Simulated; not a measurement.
# SiC (singlet): r2SCAN, PBE0 over a scan of the distance Si1–C2, 6-31G

How well do these functionals follow the top wave-function level for SiC (singlet) over a scan of the distance Si1–C2?

Computed with an electronic-structure code, Gaussian basis. Level: 6-31G, all electrons in the functionals.

To be run: r2SCAN, PBE0, at 1.319 Å; 1.478 Å; 1.636 Å; 1.836 Å; 1.972 Å; 2.245 Å; 2.646 Å; 2.980 Å; 3.610 Å; 4.438 Å; 5.643 Å.

30 further runs of the same task are left out: 3 for a known fault of the program, 21 that didn't finish, 6 set aside as unsound or not needed.

### 1 What is computed

The geometry derives from a PBE0/def2-TZVP stationary point (not a proven minimum). One bond is set to the value named and the two fragments are kept rigid.

2 atoms, charge 0, spin multiplicity 1.

Atoms are counted from 1 here; the program's logs count them from 0.

Bond lengths: Si1–C2 1.636 Å.

Geometry (Å):

```xyz
2

Si    0.0000    0.0000    0.0000
C     0.0000    0.0000    1.6358
```

No dispersion term is added.

The geometry shown and the zero of energy belong to the point 1.636 Å. The yardstick, FCI, and other wave-function levels (R restricted, U unrestricted, valence and pair active spaces) come from earlier runs.

### 2 r2SCAN, 1.319 Å

in.yaml reads:

```yaml
crystal:
  periodic: [false, false, false]
  atoms:
    - {symbol: Si, position_ang: [0.000000, 0.000000, 0.000000]}
    - {symbol: C, position_ang: [0.000000, 0.000000, 1.319000]}
basis:
  gaussian: {orbitals: 6-31G}
magnetization: {spin_polarized: true, initial_magnetization: 0}
hamiltonian: {xc: {name: r2SCAN}}
```

Command:

```bash
$ dft run in.yaml --threads 1 --pin off --events-out ev --progress --plain --max-ram 2393MiB
```

The log of the run:

```text
Functional definition: r2SCAN
  name "r2SCAN"
  cite "Furness, Kaplan, Ning, Perdew & Sun, J. Phys. Chem. Lett. 11, 8208 (2020) doi:10.1021/acs.jpclett.0c02405"
  cite "Furness, Kaplan, Ning, Perdew & Sun, J. Phys. Chem. Lett. 11, 9248 (2020) doi:10.1021/acs.jpclett.0c03077"
  parent r2scan
  parameter k0 = 0.174
  parameter k1 = 0.065
  parameter a1 = 4.9479
  exchange = r2scan_x(k0 = k0, k1 = k1, a1 = a1)
  correlation = r2scan_c
270 factors; integrals over basis functions are off by at most 5.5e-5 eV
mean field evaluation 1: about -8879.2680 eV, gradient 6.0e1 eV
mean field evaluation 2: about -8822.6378 eV, gradient 7.6e1 eV
mean field evaluation 4: about -8898.5088 eV, gradient 1.3e1 eV
mean field evaluation 8: about -8900.2881 eV, gradient 6.9e-1 eV
mean field evaluation 16: about -8900.3564 eV, gradient 8.2e-1 eV
mean field evaluation 32: about -8900.3404 eV, gradient 3.8e-1 eV
mean field evaluation 64: about -8900.4235 eV, gradient 3.3e-4 eV
mean field -8900.42348448 eV, -327.0845301308 hartree, gradient 2.6e-5 eV, S^2 0.508698; 10 other end points of the search recorded, 0 dependent functions left out
reference -8900.42349316 eV, -327.0845304497 hartree; 10, 10 occupied and 12, 12 virtual orbitals, 270 factors
Total energy: -8900.42349316 eV, -327.0845304497 hartree
```

It took 3.9 s on 1 thread of Arm Neoverse V2, shared host.

From the report: ⟨S²⟩ of the determinant 0.509 (pure singlet: 0.00). The determinant is far from a pure spin state, so its energy mixes those of several spin states (harmless only where they are near-degenerate, as at dissociation).

### 3 r2SCAN, 1.478 Å

in.yaml, as its differences from that of step 2:

```diff
@@ -4,3 +4,3 @@
     - {symbol: Si, position_ang: [0.000000, 0.000000, 0.000000]}
-    - {symbol: C, position_ang: [0.000000, 0.000000, 1.319000]}
+    - {symbol: C, position_ang: [0.000000, 0.000000, 1.478000]}
 basis:
```

Launched as before.

The log of the run (excerpt; [...] marks lines left out):

```text
Functional definition: r2SCAN
  name "r2SCAN"
  cite "Furness, Kaplan, Ning, Perdew & Sun, J. Phys. Chem. Lett. 11, 8208 (2020) doi:10.1021/acs.jpclett.0c02405"
  cite "Furness, Kaplan, Ning, Perdew & Sun, J. Phys. Chem. Lett. 11, 9248 (2020) doi:10.1021/acs.jpclett.0c03077"
  parent r2scan
[...]
267 factors; integrals over basis functions are off by at most 7.9e-5 eV
[...]
mean field -8903.81653584 eV, -327.2092224683 hartree, gradient 1.5e-5 eV, S^2 0.796541; 14 other end points of the search recorded, 0 dependent functions left out
reference -8903.81654413 eV, -327.2092227731 hartree; 10, 10 occupied and 12, 12 virtual orbitals, 267 factors
Total energy: -8903.81654413 eV, -327.2092227731 hartree
```

Run time: 4.4 s. Hardware: 1 thread of Arm Neoverse V2, shared host.

From the report: ⟨S²⟩ of the determinant 0.797 (pure singlet: 0.00). The determinant is far from a pure spin state, so its energy mixes those of several spin states (harmless only where they are near-degenerate, as at dissociation).

### 4 r2SCAN, 1.636 Å

in.yaml, as its differences from that of step 3:

```diff
@@ -4,3 +4,3 @@
     - {symbol: Si, position_ang: [0.000000, 0.000000, 0.000000]}
-    - {symbol: C, position_ang: [0.000000, 0.000000, 1.478000]}
+    - {symbol: C, position_ang: [0.000000, 0.000000, 1.635786]}
 basis:
```

Same command.

The log of the run (excerpt; [...] marks lines left out):

```text
Functional definition: r2SCAN
  name "r2SCAN"
  cite "Furness, Kaplan, Ning, Perdew & Sun, J. Phys. Chem. Lett. 11, 8208 (2020) doi:10.1021/acs.jpclett.0c02405"
  cite "Furness, Kaplan, Ning, Perdew & Sun, J. Phys. Chem. Lett. 11, 9248 (2020) doi:10.1021/acs.jpclett.0c03077"
  parent r2scan
[...]
267 factors; integrals over basis functions are off by at most 8.5e-5 eV
[...]
mean field -8905.13806603 eV, -327.2577878071 hartree, gradient 2.2e-6 eV, S^2 0.984706; 19 other end points of the search recorded, 0 dependent functions left out
reference -8905.13807424 eV, -327.2577881088 hartree; 10, 10 occupied and 12, 12 virtual orbitals, 267 factors
Total energy: -8905.13807424 eV, -327.2577881088 hartree
```

Wall time 7 s (1 thread of Arm Neoverse V2, shared host).

From the report: ⟨S²⟩ of the determinant 0.985 (pure singlet: 0.00). The determinant is far from a pure spin state, so its energy mixes those of several spin states (harmless only where they are near-degenerate, as at dissociation).

### 5 r2SCAN, 1.836 Å

in.yaml, as its differences from that of step 4:

```diff
@@ -4,3 +4,3 @@
     - {symbol: Si, position_ang: [0.000000, 0.000000, 0.000000]}
-    - {symbol: C, position_ang: [0.000000, 0.000000, 1.635786]}
+    - {symbol: C, position_ang: [0.000000, 0.000000, 1.836000]}
 basis:
```

Same command.

The log of the run (excerpt; [...] marks lines left out):

```text
Functional definition: r2SCAN
  name "r2SCAN"
  cite "Furness, Kaplan, Ning, Perdew & Sun, J. Phys. Chem. Lett. 11, 8208 (2020) doi:10.1021/acs.jpclett.0c02405"
  cite "Furness, Kaplan, Ning, Perdew & Sun, J. Phys. Chem. Lett. 11, 9248 (2020) doi:10.1021/acs.jpclett.0c03077"
  parent r2scan
[...]
267 factors; integrals over basis functions are off by at most 1.1e-4 eV
[...]
mean field -8905.32901549 eV, -327.2648050705 hartree, gradient 1.7e-6 eV, S^2 1.046480; 21 other end points of the search recorded, 0 dependent functions left out
reference -8905.32902363 eV, -327.2648053696 hartree; 10, 10 occupied and 12, 12 virtual orbitals, 267 factors
Total energy: -8905.32902363 eV, -327.2648053696 hartree
```

Run time: 9.5 s. Hardware: 1 thread of Arm Neoverse V2, shared host.

From the report: ⟨S²⟩ of the determinant 1.046 (pure singlet: 0.00). The determinant is far from a pure spin state, so its energy mixes those of several spin states (harmless only where they are near-degenerate, as at dissociation).

From 1.636 Å: -18.4 kJ/mol.

### 6 r2SCAN, 1.972 Å

in.yaml reads:

```yaml
crystal:
  periodic: [false, false, false]
  atoms:
    - {symbol: Si, position_ang: [0.000000, 0.000000, 0.000000]}
    - {symbol: C, position_ang: [0.000000, 0.000000, 1.972000]}
basis:
  gaussian: {orbitals: 6-31G}
magnetization: {spin_polarized: true, initial_magnetization: 0}
hamiltonian: {xc: {name: r2SCAN}}
output: {forces: true}
```

The command is unchanged.

The log of the run (excerpt; [...] marks lines left out):

```text
Functional definition: r2SCAN
  name "r2SCAN"
  cite "Furness, Kaplan, Ning, Perdew & Sun, J. Phys. Chem. Lett. 11, 8208 (2020) doi:10.1021/acs.jpclett.0c02405"
  cite "Furness, Kaplan, Ning, Perdew & Sun, J. Phys. Chem. Lett. 11, 9248 (2020) doi:10.1021/acs.jpclett.0c03077"
  parent r2scan
[...]
267 factors; integrals over basis functions are off by at most 1.2e-4 eV
[...]
mean field -8905.02074061 eV, -327.2534761775 hartree, gradient 1.7e-6 eV, S^2 1.031482; 18 other end points of the search recorded, 0 dependent functions left out
[...]
reference -8905.02074874 eV, -327.2534764764 hartree; 10, 10 occupied and 12, 12 virtual orbitals, 267 factors
Total energy: -8905.02074874 eV, -327.2534764764 hartree
Atom 0 at     0.000000     0.000000     0.000000 Å, force    -0.000000     0.000000     2.961862 eV/Å
Atom 1 at     0.000000     0.000000     1.972000 Å, force     0.000000    -0.000000    -2.961862 eV/Å
Dipole moment:     0.000000    -0.000000    -0.313321 e Å
```

It took 14 s on 1 thread of Arm Neoverse V2, shared host.

From the report: ⟨S²⟩ of the determinant 1.031 (pure singlet: 0.00). The determinant is far from a pure spin state, so its energy mixes those of several spin states (harmless only where they are near-degenerate, as at dissociation).

From 1.636 Å: +11.3 kJ/mol.

### 7 r2SCAN, 2.245 Å

in.yaml reads:

```yaml
crystal:
  periodic: [false, false, false]
  atoms:
    - {symbol: Si, position_ang: [0.000000, 0.000000, 0.000000]}
    - {symbol: C, position_ang: [0.000000, 0.000000, 2.245000]}
basis:
  gaussian: {orbitals: 6-31G}
magnetization: {spin_polarized: true, initial_magnetization: 0}
hamiltonian: {xc: {name: r2SCAN}}
```

Launched as before.

The log of the run (excerpt; [...] marks lines left out):

```text
Functional definition: r2SCAN
  name "r2SCAN"
  cite "Furness, Kaplan, Ning, Perdew & Sun, J. Phys. Chem. Lett. 11, 8208 (2020) doi:10.1021/acs.jpclett.0c02405"
  cite "Furness, Kaplan, Ning, Perdew & Sun, J. Phys. Chem. Lett. 11, 9248 (2020) doi:10.1021/acs.jpclett.0c03077"
  parent r2scan
[...]
267 factors; integrals over basis functions are off by at most 1.3e-4 eV
[...]
mean field -8904.25039391 eV, -327.2251664586 hartree, gradient 1.2e-5 eV, S^2 1.000001; 22 other end points of the search recorded, 0 dependent functions left out
reference -8904.25040241 eV, -327.2251667709 hartree; 10, 10 occupied and 12, 12 virtual orbitals, 267 factors
Total energy: -8904.25040241 eV, -327.2251667709 hartree
```

Wall time 12 s (1 thread of Arm Neoverse V2, shared host).

From the report: ⟨S²⟩ of the determinant 1.000 (pure singlet: 0.00). The determinant is far from a pure spin state, so its energy mixes those of several spin states (harmless only where they are near-degenerate, as at dissociation).

From 1.636 Å: +85.6 kJ/mol.

### 8 r2SCAN, 2.646 Å

in.yaml, as its differences from that of step 7:

```diff
@@ -4,3 +4,3 @@
     - {symbol: Si, position_ang: [0.000000, 0.000000, 0.000000]}
-    - {symbol: C, position_ang: [0.000000, 0.000000, 2.245000]}
+    - {symbol: C, position_ang: [0.000000, 0.000000, 2.646000]}
 basis:
```

Launched as before.

The log of the run (excerpt; [...] marks lines left out):

```text
Functional definition: r2SCAN
  name "r2SCAN"
  cite "Furness, Kaplan, Ning, Perdew & Sun, J. Phys. Chem. Lett. 11, 8208 (2020) doi:10.1021/acs.jpclett.0c02405"
  cite "Furness, Kaplan, Ning, Perdew & Sun, J. Phys. Chem. Lett. 11, 9248 (2020) doi:10.1021/acs.jpclett.0c03077"
  parent r2scan
[...]
267 factors; integrals over basis functions are off by at most 1.4e-4 eV
[...]
mean field -8903.07388554 eV, -327.1819305732 hartree, gradient 3.0e-6 eV, S^2 1.714671; 24 other end points of the search recorded, 0 dependent functions left out
reference -8903.07389418 eV, -327.1819308908 hartree; 10, 10 occupied and 12, 12 virtual orbitals, 267 factors
Total energy: -8903.07389418 eV, -327.1819308908 hartree
```

Wall time 15 s (1 thread of Arm Neoverse V2, shared host).

From the report: ⟨S²⟩ of the determinant 1.715 (pure singlet: 0.00). The determinant is far from a pure spin state, so its energy mixes those of several spin states (harmless only where they are near-degenerate, as at dissociation).

From 1.636 Å: +199.2 kJ/mol.

### 9 r2SCAN, 2.980 Å

in.yaml reads:

```yaml
crystal:
  periodic: [false, false, false]
  atoms:
    - {symbol: Si, position_ang: [0.000000, 0.000000, 0.000000]}
    - {symbol: C, position_ang: [0.000000, 0.000000, 2.980000]}
basis:
  gaussian: {orbitals: 6-31G}
magnetization: {spin_polarized: true, initial_magnetization: 0}
hamiltonian: {xc: {name: r2SCAN}}
output: {forces: true}
```

Launched as before.

The log of the run (excerpt; [...] marks lines left out):

```text
Functional definition: r2SCAN
  name "r2SCAN"
  cite "Furness, Kaplan, Ning, Perdew & Sun, J. Phys. Chem. Lett. 11, 8208 (2020) doi:10.1021/acs.jpclett.0c02405"
  cite "Furness, Kaplan, Ning, Perdew & Sun, J. Phys. Chem. Lett. 11, 9248 (2020) doi:10.1021/acs.jpclett.0c03077"
  parent r2scan
[...]
267 factors; integrals over basis functions are off by at most 1.3e-4 eV
[...]
mean field -8902.48991814 eV, -327.1604701671 hartree, gradient 1.3e-7 eV, S^2 1.826937; 24 other end points of the search recorded, 0 dependent functions left out
[...]
reference -8902.48992691 eV, -327.1604704894 hartree; 10, 10 occupied and 12, 12 virtual orbitals, 267 factors
Total energy: -8902.48992691 eV, -327.1604704894 hartree
Atom 0 at     0.000000     0.000000     0.000000 Å, force    -0.000000     0.000001     1.351724 eV/Å
Atom 1 at     0.000000     0.000000     2.980000 Å, force     0.000000    -0.000001    -1.351724 eV/Å
Dipole moment:    -0.000213    -0.000024    -0.265878 e Å
```

Wall time 21 s (1 thread of Arm Neoverse V2, shared host).

From the report: ⟨S²⟩ of the determinant 1.827 (pure singlet: 0.00). The determinant is far from a pure spin state, so its energy mixes those of several spin states (harmless only where they are near-degenerate, as at dissociation).

From 1.636 Å: +255.5 kJ/mol.

### 10 r2SCAN, 3.610 Å

in.yaml reads:

```yaml
crystal:
  periodic: [false, false, false]
  atoms:
    - {symbol: Si, position_ang: [0.000000, 0.000000, 0.000000]}
    - {symbol: C, position_ang: [0.000000, 0.000000, 3.610000]}
basis:
  gaussian: {orbitals: 6-31G}
magnetization: {spin_polarized: true, initial_magnetization: 0}
hamiltonian: {xc: {name: r2SCAN}}
```

Launched as before.

The log of the run (excerpt; [...] marks lines left out):

```text
Functional definition: r2SCAN
  name "r2SCAN"
  cite "Furness, Kaplan, Ning, Perdew & Sun, J. Phys. Chem. Lett. 11, 8208 (2020) doi:10.1021/acs.jpclett.0c02405"
  cite "Furness, Kaplan, Ning, Perdew & Sun, J. Phys. Chem. Lett. 11, 9248 (2020) doi:10.1021/acs.jpclett.0c03077"
  parent r2scan
[...]
267 factors; integrals over basis functions are off by at most 1.5e-4 eV
[...]
mean field -8902.00305404 eV, -327.1425782415 hartree, gradient 6.1e-6 eV, S^2 1.958096; 31 other end points of the search recorded, 0 dependent functions left out
reference -8902.00306334 eV, -327.1425785832 hartree; 10, 10 occupied and 12, 12 virtual orbitals, 267 factors
Total energy: -8902.00306334 eV, -327.1425785832 hartree
```

Run time: 25 s. Hardware: 1 thread of Arm Neoverse V2, shared host.

From the report: ⟨S²⟩ of the determinant 1.958 (pure singlet: 0.00). The determinant is far from a pure spin state, so its energy mixes those of several spin states (harmless only where they are near-degenerate, as at dissociation).

From 1.636 Å: +302.5 kJ/mol.

### 11 r2SCAN, 4.438 Å

in.yaml reads:

```yaml
crystal:
  periodic: [false, false, false]
  atoms:
    - {symbol: Si, position_ang: [0.000000, 0.000000, 0.000000]}
    - {symbol: C, position_ang: [0.000000, 0.000000, 4.438000]}
basis:
  gaussian: {orbitals: 6-31G}
magnetization: {spin_polarized: true, initial_magnetization: 0}
hamiltonian: {xc: {name: r2SCAN}}
output: {forces: true}
```

Launched as before.

The log of the run (excerpt; [...] marks lines left out):

```text
Functional definition: r2SCAN
  name "r2SCAN"
  cite "Furness, Kaplan, Ning, Perdew & Sun, J. Phys. Chem. Lett. 11, 8208 (2020) doi:10.1021/acs.jpclett.0c02405"
  cite "Furness, Kaplan, Ning, Perdew & Sun, J. Phys. Chem. Lett. 11, 9248 (2020) doi:10.1021/acs.jpclett.0c03077"
  parent r2scan
[...]
267 factors; integrals over basis functions are off by at most 2.4e-4 eV
[...]
mean field -8901.84893495 eV, -327.1369144697 hartree, gradient 9.5e-7 eV, S^2 2.001052; 26 other end points of the search recorded, 0 dependent functions left out
[...]
reference -8901.84894538 eV, -327.1369148526 hartree; 10, 10 occupied and 12, 12 virtual orbitals, 267 factors
Total energy: -8901.84894538 eV, -327.1369148526 hartree
Atom 0 at     0.000000     0.000000     0.000000 Å, force    -0.000000     0.000000     0.080298 eV/Å
Atom 1 at     0.000000     0.000000     4.438000 Å, force     0.000000    -0.000000    -0.080298 eV/Å
Dipole moment:    -0.000000    -0.000000    -0.118109 e Å
```

Wall time 30 s (1 thread of Arm Neoverse V2, shared host).

From the report: ⟨S²⟩ of the determinant 2.001 (pure singlet: 0.00). The determinant is far from a pure spin state, so its energy mixes those of several spin states (harmless only where they are near-degenerate, as at dissociation).

From 1.636 Å: +317.4 kJ/mol.

### 12 r2SCAN, 5.643 Å

in.yaml reads:

```yaml
crystal:
  periodic: [false, false, false]
  atoms:
    - {symbol: Si, position_ang: [0.000000, 0.000000, 0.000000]}
    - {symbol: C, position_ang: [0.000000, 0.000000, 5.643000]}
basis:
  gaussian: {orbitals: 6-31G}
magnetization: {spin_polarized: true, initial_magnetization: 0}
hamiltonian: {xc: {name: r2SCAN}}
```

Same command.

The log of the run (excerpt; [...] marks lines left out):

```text
Functional definition: r2SCAN
  name "r2SCAN"
  cite "Furness, Kaplan, Ning, Perdew & Sun, J. Phys. Chem. Lett. 11, 8208 (2020) doi:10.1021/acs.jpclett.0c02405"
  cite "Furness, Kaplan, Ning, Perdew & Sun, J. Phys. Chem. Lett. 11, 9248 (2020) doi:10.1021/acs.jpclett.0c03077"
  parent r2scan
[...]
267 factors; integrals over basis functions are off by at most 1.4e-4 eV
[...]
mean field -8901.81146372 eV, -327.1355374270 hartree, gradient 3.1e-6 eV, S^2 2.001481; 30 other end points of the search recorded, 0 dependent functions left out
reference -8901.81147502 eV, -327.1355378425 hartree; 10, 10 occupied and 12, 12 virtual orbitals, 267 factors
Total energy: -8901.81147502 eV, -327.1355378425 hartree
```

It took 45 s on 1 thread of Arm Neoverse V2, shared host.

From the report: ⟨S²⟩ of the determinant 2.001 (pure singlet: 0.00). The determinant is far from a pure spin state, so its energy mixes those of several spin states (harmless only where they are near-degenerate, as at dissociation).

From 1.636 Å: +321.0 kJ/mol.

### 13 PBE0, 1.319 Å

in.yaml reads:

```yaml
crystal:
  periodic: [false, false, false]
  atoms:
    - {symbol: Si, position_ang: [0.000000, 0.000000, 0.000000]}
    - {symbol: C, position_ang: [0.000000, 0.000000, 1.319000]}
basis:
  gaussian: {orbitals: 6-31G}
magnetization: {spin_polarized: true, initial_magnetization: 0}
hamiltonian: {xc: {name: PBE0}}
output: {orbitals: {seedname: orbitals}}
```

Same command.

The log of the run (excerpt; [...] marks lines left out):

```text
Functional definition: PBE0
  name "PBE0"
  cite "Adamo & Barone, J. Chem. Phys. 110, 6158 (1999) doi:10.1063/1.478522"
  cite "Perdew, Burke & Ernzerhof, Phys. Rev. Lett. 77, 3865 (1996) doi:10.1103/PhysRevLett.77.3865"
  parent pbe
[...]
270 factors; integrals over basis functions are off by at most 5.5e-5 eV
[...]
mean field -8896.99765858 eV, -326.9586333513 hartree, gradient 2.1e-5 eV, S^2 0.475810; 6 other end points of the search recorded, 0 dependent functions left out
reference -8896.99767794 eV, -326.9586340626 hartree; 10, 10 occupied and 12, 12 virtual orbitals, 270 factors
Total energy: -8896.99767794 eV, -326.9586340626 hartree
```

It took 1.2 s on 1 thread of Arm Neoverse V2, shared host.

From the report: ⟨S²⟩ of the determinant 0.476 (pure singlet: 0.00).

### 14 PBE0, 1.478 Å

in.yaml, as its differences from that of step 13:

```diff
@@ -4,3 +4,3 @@
     - {symbol: Si, position_ang: [0.000000, 0.000000, 0.000000]}
-    - {symbol: C, position_ang: [0.000000, 0.000000, 1.319000]}
+    - {symbol: C, position_ang: [0.000000, 0.000000, 1.478000]}
 basis:
```

Launched as before.

The log of the run (excerpt; [...] marks lines left out):

```text
Functional definition: PBE0
  name "PBE0"
  cite "Adamo & Barone, J. Chem. Phys. 110, 6158 (1999) doi:10.1063/1.478522"
  cite "Perdew, Burke & Ernzerhof, Phys. Rev. Lett. 77, 3865 (1996) doi:10.1103/PhysRevLett.77.3865"
  parent pbe
[...]
267 factors; integrals over basis functions are off by at most 7.9e-5 eV
[...]
mean field -8900.39882065 eV, -327.0836237518 hartree, gradient 2.6e-5 eV, S^2 0.820249; 14 other end points of the search recorded, 0 dependent functions left out
reference -8900.39883922 eV, -327.0836244343 hartree; 10, 10 occupied and 12, 12 virtual orbitals, 267 factors
Total energy: -8900.39883922 eV, -327.0836244343 hartree
```

Run time: 1.6 s. Hardware: 1 thread of Arm Neoverse V2, shared host.

From the report: ⟨S²⟩ of the determinant 0.820 (pure singlet: 0.00). The determinant is far from a pure spin state, so its energy mixes those of several spin states (harmless only where they are near-degenerate, as at dissociation).

### 15 PBE0, 1.636 Å

in.yaml, as its differences from that of step 14:

```diff
@@ -4,3 +4,3 @@
     - {symbol: Si, position_ang: [0.000000, 0.000000, 0.000000]}
-    - {symbol: C, position_ang: [0.000000, 0.000000, 1.478000]}
+    - {symbol: C, position_ang: [0.000000, 0.000000, 1.635786]}
 basis:
```

The command is unchanged.

The log of the run (excerpt; [...] marks lines left out):

```text
Functional definition: PBE0
  name "PBE0"
  cite "Adamo & Barone, J. Chem. Phys. 110, 6158 (1999) doi:10.1063/1.478522"
  cite "Perdew, Burke & Ernzerhof, Phys. Rev. Lett. 77, 3865 (1996) doi:10.1103/PhysRevLett.77.3865"
  parent pbe
[...]
267 factors; integrals over basis functions are off by at most 8.5e-5 eV
[...]
mean field -8901.71643618 eV, -327.1320452296 hartree, gradient 9.8e-6 eV, S^2 1.001376; 12 other end points of the search recorded, 0 dependent functions left out
reference -8901.71645420 eV, -327.1320458917 hartree; 10, 10 occupied and 12, 12 virtual orbitals, 267 factors
Total energy: -8901.71645420 eV, -327.1320458917 hartree
```

Run time: 1.6 s. Hardware: 1 thread of Arm Neoverse V2, shared host.

From the report: ⟨S²⟩ of the determinant 1.001 (pure singlet: 0.00). The determinant is far from a pure spin state, so its energy mixes those of several spin states (harmless only where they are near-degenerate, as at dissociation).

(Continued in part 2 of 2.)
